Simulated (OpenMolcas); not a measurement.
# C2H4Cl2 (SMILES CC(Cl)Cl): BLYP/cc-pVDZ

Aim: energy and forces of C2H4Cl2. 

Program for the calculation: OpenMolcas 26.06.

**Experimental background.**

NIST CCCBDB quotes, for the gas: dipole moment 2.06 D.

How close the calculation comes is told below.

## 1. The system as given

C2H4Cl2: 8 atoms, total charge 0, spin state singlet. As SMILES, `CC(Cl)Cl`. Geometry: relaxed at PBE0-D4/def2-TZVP.

Bond lengths: C1–C2 1.504 Å, C2–Cl3 1.777 Å, C2–Cl4 1.777 Å, C1–H5 1.090 Å, C1–H6 1.091 Å, C1–H7 1.091 Å, C2–H8 1.087 Å. Some angles: C1–C2–Cl3 110.8°, C1–C2–Cl4 110.8°, Cl3–C2–Cl4 110.4°, C1–C2–H8 112.5°, Cl3–C2–H8 106.0°, Cl4–C2–H8 106.0°, C2–C1–H5 110.4°, C2–C1–H6 109.6°, C2–C1–H7 109.6°, H5–C1–H6 109.0°.

## 2. Energy and gradient at BLYP/cc-pVDZ

geom.xyz

```xyz
8

C      0.213020     0.798120    -0.002120
C     -0.185930    -0.645420     0.131760
Cl     1.107800    -1.715690    -0.450970
Cl    -1.697540    -0.967710    -0.745710
H      0.389570     1.047800    -1.048450
H     -0.583060     1.435840     0.385990
H      1.127130     0.979860     0.565730
H     -0.370980    -0.932790     1.163760
```

mol.input

```
&GATEWAY
BasLib = $CurrDir
Coord = geom.xyz
Basis = cc-pVDZ
Group = NoSym
&SEWARD
GridInput
Grid=UltraFine
End of Grid
&SCF
KSDFT = BLYP
Thresholds = 1e-10 1e-07 1e-07 1e-05
PrOrbitals = 1 2
&ALASKA
```

The basis set cc-pVDZ is read from a file made from the Basis Set Exchange's data (not shown).

On the command line:

```console
$ export MOLCAS_MEM=1860
$ pymolcas mol.input > mol.log
```

What it wrote:

```text
--- Start Module: gateway ---
[...]
--- Stop Module: gateway /rc=_RC_ALL_IS_WELL_ ---
[...]
      Basis functions           84
[...]
--- Start Module: scf ---
[...]
       Convergence after  16 Iterations
[...]
::    Total KS-DFT energy                            -998.9671691750
[...]
      Total spin, S                                     0.0000000000
[...]
      Total electronic charge=   50.000000
      Total            charge=   -0.000000
[...]
      Dipole Moment (debye):
      Origin of the operator (angstrom)=   -0.2014   -0.9131   -0.4003
                   X=  2.6374E-01               Y=  1.4663E+00               Z=  1.2108E+00           Total=  1.9198E+00
      Quadrupole Moment (debye*angstrom):
[...]
--- Stop Module: scf /rc=_RC_ALL_IS_WELL_ ---
[...]
--- Start Module: alaska ---
[...]
 *              Molecular gradients               *
 **************************************************
  Irreducible representation: a
 ------------------------------------------------------------------------------------------
                              X                       Y                       Z
 ------------------------------------------------------------------------------------------
  C1               -5.43088822638538E-04   -2.31213228346050E-03   -7.61490435632672E-04
  C2               -1.01733767728121E-03   -6.47979893893291E-03   -6.75564732705691E-03
  CL3              -1.84490895430365E-02    1.48414529060901E-02    6.61022491184848E-03
  CL4               2.16790980183141E-02    4.14261720033915E-03    1.08269808885222E-02
  H5               -1.94316027938668E-03   -3.20717060321174E-03    1.03615139610609E-02
  H6                7.50022340564405E-03   -7.05556429552834E-03   -3.90441905487626E-03
  H7               -9.07513952255545E-03   -2.63405438006981E-03   -5.64435721160894E-03
  H8                1.84849442113832E-03    2.70465039459777E-03   -1.07328057323466E-02
[...]
--- Stop Module: alaska /rc=_RC_ALL_IS_WELL_ ---
[...]
```

Run time: 41 s. Hardware: 1 thread of Arm Neoverse V1, shared host; peak memory 0.46 GiB.

## 3. Results

Level: BLYP/cc-pVDZ.

| quantity | value |
| --- | --- |
| total energy | -998.96717 Eh |
| dipole moment | 1.92 D |
| HOMO energy | -6.84 eV |
| LUMO energy | -0.56 eV |
| HOMO–LUMO gap | 6.28 eV |
| largest force on an atom | 1.264 eV/Å |

What this shows: The largest force is 1.26 eV/Å: the shape isn't a stationary point for this species at this level. The measured dipole moment is 2.06 D (NIST CCCBDB); the computed value is 0.14 D (7 %) too low.
